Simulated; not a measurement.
**HCl+ (doublet): basis-set convergence**

How large a basis does HCl+ (doublet) need? Two functionals and correlated methods are run in growing sets.

Program: an electronic-structure code, Gaussian basis. Level of theory: one geometry, several basis sets. These are calculated values, not measurements.

Levels to be run: PBE0-D4/def2-SVP; ωB97M-V/def2-SVP; PBE0-D4/def2-QZVPP; ωB97M-V/def2-QZVPP; CCSD(T)/cc-pV(D+d)Z; CCSD(T)/cc-pV(T+d)Z; CCSD(T)/cc-pV(Q+d)Z; the functionals' def2-TZVPP values are taken from earlier runs.

## (1) Structure used throughout

The geometry comes from an earlier relaxation with PBE0-D4 in a triple-zeta def2 set; it is a stationary point.

SMILES `[ClH+]`, 2 atoms, charge 1, spin multiplicity 2.

Atoms are counted from 1 here; the program's logs count them from 0.

Bond lengths: Cl1–H2 1.321 Å.

## (2) PBE0-D4 in def2-SVP

The input, in.yaml:

```yaml
crystal:
  periodic: [false, false, false]
  atoms:
    - {symbol: Cl, position_ang: [0.564123, -0.184387, 0.290098]}
    - {symbol: H, position_ang: [-0.564123, 0.184387, -0.290098]}
basis:
  gaussian: {orbitals: def2-SVP}
total_charge: 1
magnetization: {spin_polarized: true, initial_magnetization: 1}
hamiltonian: {xc: pbe0, dispersion: d4}
output: {orbitals: {seedname: orbitals}}
```

Run with:

```bash
dft run in.yaml --threads 2 --pin off --events-out ev --progress --plain --max-ram 32768MiB --backend cpu
```

Further steps of the session: ωB97M-V in def2-SVP; PBE0-D4 in def2-QZVPP; ωB97M-V in def2-QZVPP; CCSD(T) in cc-pV(D+d)Z; CCSD(T) in cc-pV(T+d)Z; CCSD(T) in cc-pV(Q+d)Z.

Before running them: what should the planned runs give, taken together? Wanted: MP2 correlation recovered, cc-pV(D+d)Z; MP2 correlation recovered, cc-pV(T+d)Z; MP2 correlation recovered, cc-pV(Q+d)Z; CCSD(T) limit from def2 sets; PBE0-D4: double and triple zeta above quadruple; ωB97M-V: double and triple zeta above quadruple.

The runs gave:

| quantity | value |
| --- | --- |
| MP2 correlation recovered, cc-pV(D+d)Z | 64.1 % |
| MP2 correlation recovered, cc-pV(T+d)Z | 86.2 % |
| MP2 correlation recovered, cc-pV(Q+d)Z | 94.3 % |
| CCSD(T) limit from def2 sets (earlier runs) less the limit of this series | -60 meV |
| PBE0-D4: double and triple zeta above quadruple | 4.73, 0.37 eV |
| ωB97M-V: double and triple zeta above quadruple | 4.65, 0.34 eV |

**Reading.** For PBE0-D4 the step from double to triple zeta gains 4.36 eV and the next only 0.37 eV. Correlation climbs from 64 % (cc-pV(D+d)Z) to 94 % (cc-pV(Q+d)Z) of the limit; Hartree-Fock is 0.033 eV from its own by then. A limit from the def2 sets, made apart, differs by 60 meV, a least measure of the doubt on such a limit. These are total energies; as a rule much of such shifts cancels in differences, which this series doesn't test.

**Sources of the measured values.**

The experimental values are for gaseous HCl⁺ made in a hollow-cathode discharge through HCl and helium. Its infrared lines were measured with a difference-frequency laser spectrometer [1]. The molecular constants, all for H³⁵Cl⁺, come from a Dunham-type fit of these lines together with optical and millimetre-wave data [1].

The v=1–0 band origin is 77003804.2 ± 2.1 MHz [1]. It is an anharmonic interval, and a harmonic frequency computed at the potential minimum should lie above it by roughly 100 cm⁻¹. The Q(3/2) line of the ²Π₃/₂ component is at 2568.21258 ± 0.00031 cm⁻¹ in H³⁵Cl⁺ and 2566.34959 ± 0.00032 cm⁻¹ in H³⁷Cl⁺ (3σ) [1]. These are single rovibrational transitions, not band origins; the isotope shift of this line is 1.86299 cm⁻¹.

The rotational constant is 293443.752 ± 0.064 MHz in v=0 and 283806.268 ± 0.1 MHz in v=1 [1]. Zero-point motion puts the v=0 value about 1.6% below the constant for the equilibrium bond length, so a bond length derived directly from it comes out slightly too long.

The spin-orbit constant is −19279455.6 ± 4.7 MHz in v=0 and −19264103.2 ± 4.7 MHz in v=1 [1]. The negative sign means that ²Π₃/₂ lies below ²Π₁/₂. A calculation without spin-orbit coupling gives a single ²Π level in place of the two.

For ³⁵Cl, the magnetic hyperfine constants are a = 409.10 ± 1.1, b_F = 77.0 ± 3.6, c = −271.2 ± 5.1 and d = 521.56 ± 2.6 MHz [1]. Of these, a and d are the sharpest tests in relative terms, and b_F the weakest. The quadrupole constants are eQq₂ = −351.6 ± 27 MHz and eQq₀ = −9.67 ± 3 MHz [1]; the latter tests little more than sign and order of magnitude.

Sources

[1] "The high resolution infrared spectrum of HCl$^+$" (2016, arXiv:1612.01398)

Run times: 9 of the runs behind this (inputs of 2 atoms) took 0.49 to 4.6 s of wall time each (median 1.7 s), on 2 threads of AMD EPYC 7R13. Among them: PBE0-D4/def2-SVP single point, 0.49 s; CCSD(T)/cc-pV(D+d)Z single point, 0.83 s; wB97M-V/def2-SVP single point, 1.6 s; wB97M-V/def2-TZVPP single point, 2.2 s; wB97M-V/def2-QZVPP single point, 2.6 s; CCSD(T)/cc-pV(Q+d)Z single point, 4.6 s. Each time covers all that its run computed. The hosts were shared, so the times are rough. The program was a development build.
